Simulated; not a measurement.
# AlHO (singlet): PBE, r2SCAN, PBE0, B3LYP, wB97M-V, HSE06, B2PLYP, RPA-PBE over displaced geometries, cc-pVTZ

How well do these functionals follow the top wave-function level for AlHO (singlet) over displaced geometries?

Computed with an electronic-structure code, Gaussian basis. Level: cc-pVTZ, all electrons in the functionals, frozen cores in the correlation of double hybrids and RPA.

Plan: PBE, r2SCAN, PBE0, B3LYP, wB97M-V, HSE06, B2PLYP, RPA-PBE, at charge 0, singlet; displaced geometry v1; displaced geometry v2.

7 further runs of the same task are left out: 3 for a known fault of the program, 1 that didn't finish, 3 set aside as unsound or not needed.

## (1) The geometry

The geometry is a PBE0/def2-TZVP stationary point (not a proven minimum).

3 atoms, charge 0, spin multiplicity 1.

Atoms are counted from 1 here; the program's logs count them from 0.

Bond lengths: Al1–O2 1.674 Å, O2–H3 0.950 Å. Angles: Al1–O2–H3 180.0°.

No dispersion term is added; wB97M-V holds VV10 nonlocal correlation. B3LYP takes the VWN-RPA correlation. HSE06 is the plane-wave form.

The geometry shown and the zero of energy belong to the point charge 0, singlet. The yardstick, RCCSDT(Q), and other wave-function levels (R restricted, U unrestricted, valence and pair active spaces) come from earlier runs.

## (2) PBE, charge 0, singlet

Contents of in.yaml:

```yaml
crystal:
  periodic: [false, false, false]
  atoms:
    - {symbol: Al, position_ang: [0.000000, 0.000000, 1.432992]}
    - {symbol: O, position_ang: [0.000000, 0.000000, -0.241478]}
    - {symbol: H, position_ang: [0.000000, 0.000000, -1.191514]}
basis:
  gaussian: {orbitals: cc-pVTZ}
hamiltonian: {xc: {name: PBE}}
output: {orbitals: {seedname: orbitals}}
```

On the command line:

```
dft run in.yaml --threads 1 --pin off --events-out ev --progress --plain --max-ram 2393MiB
```

The program printed:

```text
Functional definition: PBE
  name "PBE"
  cite "Perdew, Burke & Ernzerhof, Phys. Rev. Lett. 77, 3865 (1996) doi:10.1103/PhysRevLett.77.3865"
  parent pbe
  parameter kappa = 0.804
  parameter beta = 0.06672455060314922
  exchange = pbe_x(kappa = kappa, mu = beta*pi^2/3)
  correlation = pbe_c(beta = beta)
500 factors; their error is unknown
mean field evaluation 1: about -8648.4394 eV, gradient 7.0e1 eV
mean field evaluation 2: about -8531.4706 eV, gradient 1.9e2 eV
mean field evaluation 4: about -8656.0645 eV, gradient 9.1e0 eV
mean field evaluation 8: about -8656.3214 eV, gradient 1.3e-1 eV
mean field evaluation 16: about -8656.3215 eV, gradient 4.5e-6 eV
mean field -8656.32145919 eV, -318.1139461597 hartree, gradient 4.5e-6 eV, S^2 0.000000; 0 other end points of the search recorded, 0 dependent functions left out
reference -8656.32148795 eV, -318.1139472166 hartree; 11, 11 occupied and 67, 67 virtual orbitals, 500 factors
Total energy: -8656.32148795 eV, -318.1139472166 hartree
```

Wall time 0.79 s (1 thread of Arm Neoverse V1, shared host).

## (3) PBE, displaced geometry v1

Contents of in.yaml:

```yaml
crystal:
  periodic: [false, false, false]
  atoms:
    - {symbol: Al, position_ang: [-0.015433, -0.009008, 1.454632]}
    - {symbol: O, position_ang: [-0.016266, -0.025151, -0.230991]}
    - {symbol: H, position_ang: [0.031698, 0.034159, -1.223641]}
basis:
  gaussian: {orbitals: cc-pVTZ}
hamiltonian: {xc: {name: PBE}}
output: {orbitals: {seedname: orbitals}}
```

The command is unchanged.

The program printed:

```text
Functional definition: PBE
  name "PBE"
  cite "Perdew, Burke & Ernzerhof, Phys. Rev. Lett. 77, 3865 (1996) doi:10.1103/PhysRevLett.77.3865"
  parent pbe
  parameter kappa = 0.804
  parameter beta = 0.06672455060314922
  exchange = pbe_x(kappa = kappa, mu = beta*pi^2/3)
  correlation = pbe_c(beta = beta)
500 factors; their error is unknown
mean field evaluation 1: about -8648.5129 eV, gradient 6.9e1 eV
mean field evaluation 2: about -8529.1606 eV, gradient 1.9e2 eV
mean field evaluation 4: about -8655.9903 eV, gradient 9.9e0 eV
mean field evaluation 8: about -8656.3013 eV, gradient 1.3e-1 eV
mean field -8656.30132438 eV, -318.1132062193 hartree, gradient 4.0e-5 eV, S^2 0.000000; 0 other end points of the search recorded, 0 dependent functions left out
reference -8656.30135294 eV, -318.1132072689 hartree; 11, 11 occupied and 67, 67 virtual orbitals, 500 factors
Total energy: -8656.30135294 eV, -318.1132072689 hartree
```

Wall time 0.73 s (1 thread of Arm Neoverse V1, shared host).

From charge 0, singlet: +20.1 meV.

## (4) PBE, displaced geometry v2

Contents of in.yaml:

```yaml
crystal:
  periodic: [false, false, false]
  atoms:
    - {symbol: Al, position_ang: [0.084376, 0.005225, 1.427990]}
    - {symbol: O, position_ang: [-0.080498, 0.013599, -0.234887]}
    - {symbol: H, position_ang: [-0.003878, -0.018825, -1.193103]}
basis:
  gaussian: {orbitals: cc-pVTZ}
hamiltonian: {xc: {name: PBE}}
output: {orbitals: {seedname: orbitals}}
```

The command is unchanged.

The program printed:

```text
Functional definition: PBE
  name "PBE"
  cite "Perdew, Burke & Ernzerhof, Phys. Rev. Lett. 77, 3865 (1996) doi:10.1103/PhysRevLett.77.3865"
  parent pbe
  parameter kappa = 0.804
  parameter beta = 0.06672455060314922
  exchange = pbe_x(kappa = kappa, mu = beta*pi^2/3)
  correlation = pbe_c(beta = beta)
500 factors; their error is unknown
mean field evaluation 1: about -8648.4784 eV, gradient 6.9e1 eV
mean field evaluation 2: about -8531.9646 eV, gradient 1.9e2 eV
mean field evaluation 4: about -8656.0594 eV, gradient 9.2e0 eV
mean field evaluation 8: about -8656.3216 eV, gradient 1.3e-1 eV
mean field -8656.32167261 eV, -318.1139540027 hartree, gradient 4.6e-5 eV, S^2 0.000000; 0 other end points of the search recorded, 0 dependent functions left out
reference -8656.32170139 eV, -318.1139550606 hartree; 11, 11 occupied and 67, 67 virtual orbitals, 500 factors
Total energy: -8656.32170139 eV, -318.1139550606 hartree
```

Wall time 0.76 s (1 thread of Arm Neoverse V1, shared host).

From charge 0, singlet: -0.2 meV.

## (5) r2SCAN, charge 0, singlet

Contents of in.yaml:

```yaml
crystal:
  periodic: [false, false, false]
  atoms:
    - {symbol: Al, position_ang: [0.000000, 0.000000, 1.432992]}
    - {symbol: O, position_ang: [0.000000, 0.000000, -0.241478]}
    - {symbol: H, position_ang: [0.000000, 0.000000, -1.191514]}
basis:
  gaussian: {orbitals: cc-pVTZ}
hamiltonian: {xc: {name: r2SCAN}}
output: {forces: true}
```

The command is unchanged.

The program printed, shortened:

```text
Functional definition: r2SCAN
  name "r2SCAN"
  cite "Furness, Kaplan, Ning, Perdew & Sun, J. Phys. Chem. Lett. 11, 8208 (2020) doi:10.1021/acs.jpclett.0c02405"
  cite "Furness, Kaplan, Ning, Perdew & Sun, J. Phys. Chem. Lett. 11, 9248 (2020) doi:10.1021/acs.jpclett.0c03077"
  parent r2scan
[...]
500 factors; their error is unknown
[...]
mean field -8660.37265884 eV, -318.2628250009 hartree, gradient 4.7e-5 eV, S^2 0.000000; 0 other end points of the search recorded, 0 dependent functions left out
[...]
reference -8660.37266779 eV, -318.2628253298 hartree; 11, 11 occupied and 67, 67 virtual orbitals, 500 factors
Total energy: -8660.37266779 eV, -318.2628253298 hartree
Atom 0 at     0.000000     0.000000     1.432992 Å, force    -0.000000    -0.000000     0.220383 eV/Å
Atom 1 at     0.000000     0.000000    -0.241478 Å, force     0.000000     0.000000    -0.104802 eV/Å
Atom 2 at     0.000000     0.000000    -1.191514 Å, force    -0.000000    -0.000000    -0.115580 eV/Å
Dipole moment:    -0.000000    -0.000000    -0.265416 e Å
```

It took 2.2 s on 1 thread of Arm Neoverse V1, shared host.

## (6) r2SCAN, displaced geometry v1

Contents of in.yaml:

```yaml
crystal:
  periodic: [false, false, false]
  atoms:
    - {symbol: Al, position_ang: [-0.015433, -0.009008, 1.454632]}
    - {symbol: O, position_ang: [-0.016266, -0.025151, -0.230991]}
    - {symbol: H, position_ang: [0.031698, 0.034159, -1.223641]}
basis:
  gaussian: {orbitals: cc-pVTZ}
hamiltonian: {xc: {name: r2SCAN}}
```

Same command.

The program printed:

```text
Functional definition: r2SCAN
  name "r2SCAN"
  cite "Furness, Kaplan, Ning, Perdew & Sun, J. Phys. Chem. Lett. 11, 8208 (2020) doi:10.1021/acs.jpclett.0c02405"
  cite "Furness, Kaplan, Ning, Perdew & Sun, J. Phys. Chem. Lett. 11, 9248 (2020) doi:10.1021/acs.jpclett.0c03077"
  parent r2scan
  parameter k0 = 0.174
  parameter k1 = 0.065
  parameter a1 = 4.9479
  exchange = r2scan_x(k0 = k0, k1 = k1, a1 = a1)
  correlation = r2scan_c
500 factors; their error is unknown
mean field evaluation 1: about -8653.6074 eV, gradient 6.4e1 eV
mean field evaluation 2: about -8556.7897 eV, gradient 1.8e2 eV
mean field evaluation 4: about -8660.2203 eV, gradient 6.5e0 eV
mean field evaluation 8: about -8660.3271 eV, gradient 1.2e-1 eV
mean field evaluation 16: about -8660.3271 eV, gradient 1.2e-5 eV
mean field -8660.32709033 eV, -318.2611503891 hartree, gradient 1.2e-5 eV, S^2 0.000000; 0 other end points of the search recorded, 0 dependent functions left out
reference -8660.32709939 eV, -318.2611507220 hartree; 11, 11 occupied and 67, 67 virtual orbitals, 500 factors
Total energy: -8660.32709939 eV, -318.2611507220 hartree
```

Wall time 1.8 s (1 thread of Arm Neoverse V1, shared host).

From charge 0, singlet: +45.6 meV.

## (7) r2SCAN, displaced geometry v2

Contents of in.yaml:

```yaml
crystal:
  periodic: [false, false, false]
  atoms:
    - {symbol: Al, position_ang: [0.084376, 0.005225, 1.427990]}
    - {symbol: O, position_ang: [-0.080498, 0.013599, -0.234887]}
    - {symbol: H, position_ang: [-0.003878, -0.018825, -1.193103]}
basis:
  gaussian: {orbitals: cc-pVTZ}
hamiltonian: {xc: {name: r2SCAN}}
```

Launched as before.

The program printed:

```text
Functional definition: r2SCAN
  name "r2SCAN"
  cite "Furness, Kaplan, Ning, Perdew & Sun, J. Phys. Chem. Lett. 11, 8208 (2020) doi:10.1021/acs.jpclett.0c02405"
  cite "Furness, Kaplan, Ning, Perdew & Sun, J. Phys. Chem. Lett. 11, 9248 (2020) doi:10.1021/acs.jpclett.0c03077"
  parent r2scan
  parameter k0 = 0.174
  parameter k1 = 0.065
  parameter a1 = 4.9479
  exchange = r2scan_x(k0 = k0, k1 = k1, a1 = a1)
  correlation = r2scan_c
500 factors; their error is unknown
mean field evaluation 1: about -8653.6148 eV, gradient 6.4e1 eV
mean field evaluation 2: about -8560.2847 eV, gradient 1.8e2 eV
mean field evaluation 4: about -8660.2785 eV, gradient 6.1e0 eV
mean field evaluation 8: about -8660.3689 eV, gradient 1.2e-1 eV
mean field evaluation 16: about -8660.3689 eV, gradient 2.2e-5 eV
mean field -8660.36890590 eV, -318.2626870829 hartree, gradient 2.2e-5 eV, S^2 0.000000; 0 other end points of the search recorded, 0 dependent functions left out
reference -8660.36891484 eV, -318.2626874117 hartree; 11, 11 occupied and 67, 67 virtual orbitals, 500 factors
Total energy: -8660.36891484 eV, -318.2626874117 hartree
```

Run time: 1.9 s. Hardware: 1 thread of Arm Neoverse V1, shared host.

From charge 0, singlet: +3.8 meV.

## (8) PBE0, charge 0, singlet

Contents of in.yaml:

```yaml
crystal:
  periodic: [false, false, false]
  atoms:
    - {symbol: Al, position_ang: [0.000000, 0.000000, 1.432992]}
    - {symbol: O, position_ang: [0.000000, 0.000000, -0.241478]}
    - {symbol: H, position_ang: [0.000000, 0.000000, -1.191514]}
basis:
  gaussian: {orbitals: cc-pVTZ}
hamiltonian: {xc: {name: PBE0}}
output: {forces: true, orbitals: {seedname: orbitals}}
```

The command is unchanged.

The program printed, shortened:

```text
Functional definition: PBE0
  name "PBE0"
  cite "Adamo & Barone, J. Chem. Phys. 110, 6158 (1999) doi:10.1063/1.478522"
  cite "Perdew, Burke & Ernzerhof, Phys. Rev. Lett. 77, 3865 (1996) doi:10.1103/PhysRevLett.77.3865"
  parent pbe
[...]
512 factors; their error is unknown
[...]
mean field -8656.86616277 eV, -318.1339636472 hartree, gradient 6.6e-5 eV, S^2 0.000000; 0 other end points of the search recorded, 0 dependent functions left out
[...]
reference -8656.86618464 eV, -318.1339644508 hartree; 11, 11 occupied and 67, 67 virtual orbitals, 512 factors
Total energy: -8656.86618464 eV, -318.1339644508 hartree
Atom 0 at     0.000000     0.000000     1.432992 Å, force     0.000000     0.000000     0.213158 eV/Å
Atom 1 at     0.000000     0.000000    -0.241478 Å, force    -0.000000    -0.000000    -0.239774 eV/Å
Atom 2 at     0.000000     0.000000    -1.191514 Å, force     0.000000     0.000000     0.026616 eV/Å
Dipole moment:    -0.000000    -0.000000    -0.241079 e Å
```

Wall time 1.1 s (1 thread of Arm Neoverse V1, shared host).

Orbitals, density, ELF and potential are computed afterwards from the orbital file.

Frontier orbitals at PBE0/cc-pVTZ, with the share of their density that lies nearest to each atom:

```csv
orbital,energy (eV),lies on
HOMO,-6.58,Al1 93 %
LUMO,-0.74,Al1 88 %; O2 11 %
```

ELF in a plane through or near 3 of the atoms.

Ten even steps from '0' (0.00) to '9' (1.00):
```
0000000000000000001111100000
0000000000000000024565421000
0000000000000000136899874100
0000000000001111137999998510
0000000000012221147999999620
0000000001124542237999999951
0000000122346764212589999973
0000000245667885100028999984
0000001578887786147514999995
0000002699984286266823999996
0000002699984386275822999996
0000001578887786147614999995
0000001245667885101138999984
0000000122346764223589999973
0000000001124542236999999951
0000000000012221247999999620
0000000000001111137999998410
0000000000000000136899874100
0000000000000000024566421000
0000000000000000001111000000
```
The map spans 8.1 Å across and 5.2 Å up, centred on the molecule. Atoms in the plane (x, y in Å): Al1 (1.4, 0.0), O2 (-0.2, 0.0), H3 (-1.2, 0.0).

On the surface of density 0.002 e/bohr³ the electrostatic potential runs from -0.59 V near O2 to 2.05 V near H3.

## (9) PBE0, displaced geometry v1

Contents of in.yaml:

```yaml
crystal:
  periodic: [false, false, false]
  atoms:
    - {symbol: Al, position_ang: [-0.015433, -0.009008, 1.454632]}
    - {symbol: O, position_ang: [-0.016266, -0.025151, -0.230991]}
    - {symbol: H, position_ang: [0.031698, 0.034159, -1.223641]}
basis:
  gaussian: {orbitals: cc-pVTZ}
hamiltonian: {xc: {name: PBE0}}
output: {orbitals: {seedname: orbitals}}
```

The command is unchanged.

The program printed:

```text
Functional definition: PBE0
  name "PBE0"
  cite "Adamo & Barone, J. Chem. Phys. 110, 6158 (1999) doi:10.1063/1.478522"
  cite "Perdew, Burke & Ernzerhof, Phys. Rev. Lett. 77, 3865 (1996) doi:10.1103/PhysRevLett.77.3865"
  parent pbe
  parameter a = 0.25
  parameter kappa = 0.804
  parameter beta = 0.06672455060314922
  exchange = (1 - a)*pbe_x(kappa = kappa, mu = beta*pi^2/3) + a*exact_x
  correlation = pbe_c(beta = beta)
512 factors; their error is unknown
mean field evaluation 1: about -8650.8568 eV, gradient 6.0e1 eV
mean field evaluation 2: about -8605.9183 eV, gradient 1.5e2 eV
mean field evaluation 4: about -8656.7721 eV, gradient 3.1e0 eV
mean field evaluation 8: about -8656.8135 eV, gradient 9.3e-3 eV
mean field -8656.81346202 eV, -318.1320269304 hartree, gradient 2.8e-5 eV, S^2 0.000000; 0 other end points of the search recorded, 0 dependent functions left out
reference -8656.81348375 eV, -318.1320277287 hartree; 11, 11 occupied and 67, 67 virtual orbitals, 512 factors
Total energy: -8656.81348375 eV, -318.1320277287 hartree
```

It took 0.91 s on 1 thread of Arm Neoverse V1, shared host.

From charge 0, singlet: +52.7 meV.

## (10) PBE0, displaced geometry v2

Contents of in.yaml:

```yaml
crystal:
  periodic: [false, false, false]
  atoms:
    - {symbol: Al, position_ang: [0.084376, 0.005225, 1.427990]}
    - {symbol: O, position_ang: [-0.080498, 0.013599, -0.234887]}
    - {symbol: H, position_ang: [-0.003878, -0.018825, -1.193103]}
basis:
  gaussian: {orbitals: cc-pVTZ}
hamiltonian: {xc: {name: PBE0}}
output: {orbitals: {seedname: orbitals}}
```

Launched as before.

The program printed:

```text
Functional definition: PBE0
  name "PBE0"
  cite "Adamo & Barone, J. Chem. Phys. 110, 6158 (1999) doi:10.1063/1.478522"
  cite "Perdew, Burke & Ernzerhof, Phys. Rev. Lett. 77, 3865 (1996) doi:10.1103/PhysRevLett.77.3865"
  parent pbe
  parameter a = 0.25
  parameter kappa = 0.804
  parameter beta = 0.06672455060314922
  exchange = (1 - a)*pbe_x(kappa = kappa, mu = beta*pi^2/3) + a*exact_x
  correlation = pbe_c(beta = beta)
512 factors; their error is unknown
mean field evaluation 1: about -8650.8883 eV, gradient 6.0e1 eV
mean field evaluation 2: about -8609.1481 eV, gradient 1.4e2 eV
mean field evaluation 4: about -8656.8232 eV, gradient 3.0e0 eV
mean field evaluation 8: about -8656.8613 eV, gradient 9.9e-3 eV
mean field -8656.86133799 eV, -318.1337863397 hartree, gradient 2.7e-5 eV, S^2 0.000000; 0 other end points of the search recorded, 0 dependent functions left out
reference -8656.86135982 eV, -318.1337871421 hartree; 11, 11 occupied and 67, 67 virtual orbitals, 512 factors
Total energy: -8656.86135982 eV, -318.1337871421 hartree
```

Run time: 0.91 s. Hardware: 1 thread of Arm Neoverse V1, shared host.

From charge 0, singlet: +4.8 meV.

## (11) B3LYP, charge 0, singlet

Contents of in.yaml:

```yaml
crystal:
  periodic: [false, false, false]
  atoms:
    - {symbol: Al, position_ang: [0.000000, 0.000000, 1.432992]}
    - {symbol: O, position_ang: [0.000000, 0.000000, -0.241478]}
    - {symbol: H, position_ang: [0.000000, 0.000000, -1.191514]}
basis:
  gaussian: {orbitals: cc-pVTZ}
hamiltonian: {xc: {name: B3LYP}}
```

Same command.

The program printed:

```text
Functional definition: B3LYP
  name "B3LYP"
  cite "Stephens, Devlin, Chabalowski & Frisch, J. Phys. Chem. 98, 11623 (1994) doi:10.1021/j100096a001"
  cite "Becke, Phys. Rev. A 38, 3098 (1988) doi:10.1103/PhysRevA.38.3098"
  cite "Lee, Yang & Parr, Phys. Rev. B 37, 785 (1988) doi:10.1103/PhysRevB.37.785"
  cite "Vosko, Wilk & Nusair, Can. J. Phys. 58, 1200 (1980) doi:10.1139/p80-159"
  parameter a0 = 0.2
  parameter ax = 0.72
  parameter ac = 0.81
  exchange = (1 - a0 - ax)*slater_x + ax*b88_x + a0*exact_x
  correlation = (1 - ac)*vwn_rpa_c + ac*lyp_c
512 factors; their error is unknown
mean field evaluation 1: about -8656.0825 eV, gradient 6.5e1 eV
mean field evaluation 2: about -8592.7636 eV, gradient 1.7e2 eV
mean field evaluation 4: about -8662.8594 eV, gradient 4.0e0 eV
mean field evaluation 8: about -8662.9088 eV, gradient 7.6e-3 eV
mean field -8662.90881163 eV, -318.3560268971 hartree, gradient 2.2e-5 eV, S^2 0.000000; 0 other end points of the search recorded, 0 dependent functions left out
reference -8662.90898637 eV, -318.3560333186 hartree; 11, 11 occupied and 67, 67 virtual orbitals, 512 factors
Total energy: -8662.90898637 eV, -318.3560333186 hartree
```

Run time: 1 s. Hardware: 1 thread of Arm Neoverse V1, shared host.

## (12) B3LYP, displaced geometry v1

Contents of in.yaml:

```yaml
crystal:
  periodic: [false, false, false]
  atoms:
    - {symbol: Al, position_ang: [-0.015433, -0.009008, 1.454632]}
    - {symbol: O, position_ang: [-0.016266, -0.025151, -0.230991]}
    - {symbol: H, position_ang: [0.031698, 0.034159, -1.223641]}
basis:
  gaussian: {orbitals: cc-pVTZ}
hamiltonian: {xc: {name: B3LYP}}
```

Same command.

The program printed:

```text
Functional definition: B3LYP
  name "B3LYP"
  cite "Stephens, Devlin, Chabalowski & Frisch, J. Phys. Chem. 98, 11623 (1994) doi:10.1021/j100096a001"
  cite "Becke, Phys. Rev. A 38, 3098 (1988) doi:10.1103/PhysRevA.38.3098"
  cite "Lee, Yang & Parr, Phys. Rev. B 37, 785 (1988) doi:10.1103/PhysRevB.37.785"
  cite "Vosko, Wilk & Nusair, Can. J. Phys. 58, 1200 (1980) doi:10.1139/p80-159"
  parameter a0 = 0.2
  parameter ax = 0.72
  parameter ac = 0.81
  exchange = (1 - a0 - ax)*slater_x + ax*b88_x + a0*exact_x
  correlation = (1 - ac)*vwn_rpa_c + ac*lyp_c
512 factors; their error is unknown
mean field evaluation 1: about -8656.0947 eV, gradient 6.4e1 eV
mean field evaluation 2: about -8589.5746 eV, gradient 1.7e2 eV
mean field evaluation 4: about -8662.8099 eV, gradient 4.2e0 eV
mean field evaluation 8: about -8662.8659 eV, gradient 8.8e-3 eV
mean field -8662.86588741 eV, -318.3544494608 hartree, gradient 5.7e-5 eV, S^2 0.000000; 0 other end points of the search recorded, 0 dependent functions left out
reference -8662.86606099 eV, -318.3544558399 hartree; 11, 11 occupied and 67, 67 virtual orbitals, 512 factors
Total energy: -8662.86606099 eV, -318.3544558399 hartree
```

It took 1 s on 1 thread of Arm Neoverse V1, shared host.

From charge 0, singlet: +42.9 meV.

## (13) B3LYP, displaced geometry v2

Contents of in.yaml:

```yaml
crystal:
  periodic: [false, false, false]
  atoms:
    - {symbol: Al, position_ang: [0.084376, 0.005225, 1.427990]}
    - {symbol: O, position_ang: [-0.080498, 0.013599, -0.234887]}
    - {symbol: H, position_ang: [-0.003878, -0.018825, -1.193103]}
basis:
  gaussian: {orbitals: cc-pVTZ}
hamiltonian: {xc: {name: B3LYP}}
```

Launched as before.

The program printed:

```text
Functional definition: B3LYP
  name "B3LYP"
  cite "Stephens, Devlin, Chabalowski & Frisch, J. Phys. Chem. 98, 11623 (1994) doi:10.1021/j100096a001"
  cite "Becke, Phys. Rev. A 38, 3098 (1988) doi:10.1103/PhysRevA.38.3098"
  cite "Lee, Yang & Parr, Phys. Rev. B 37, 785 (1988) doi:10.1103/PhysRevB.37.785"
  cite "Vosko, Wilk & Nusair, Can. J. Phys. 58, 1200 (1980) doi:10.1139/p80-159"
  parameter a0 = 0.2
  parameter ax = 0.72
  parameter ac = 0.81
  exchange = (1 - a0 - ax)*slater_x + ax*b88_x + a0*exact_x
  correlation = (1 - ac)*vwn_rpa_c + ac*lyp_c
512 factors; their error is unknown
mean field evaluation 1: about -8656.1068 eV, gradient 6.5e1 eV
mean field evaluation 2: about -8593.4232 eV, gradient 1.7e2 eV
mean field evaluation 4: about -8662.8559 eV, gradient 4.0e0 eV
mean field evaluation 8: about -8662.9051 eV, gradient 9.8e-3 eV
mean field -8662.90505590 eV, -318.3558888762 hartree, gradient 5.7e-5 eV, S^2 0.000000; 0 other end points of the search recorded, 0 dependent functions left out
reference -8662.90523072 eV, -318.3558953010 hartree; 11, 11 occupied and 67, 67 virtual orbitals, 512 factors
Total energy: -8662.90523072 eV, -318.3558953010 hartree
```

Run time: 0.97 s. Hardware: 1 thread of Arm Neoverse V1, shared host.

From charge 0, singlet: +3.8 meV.

(Continued in part 2 of 2.)
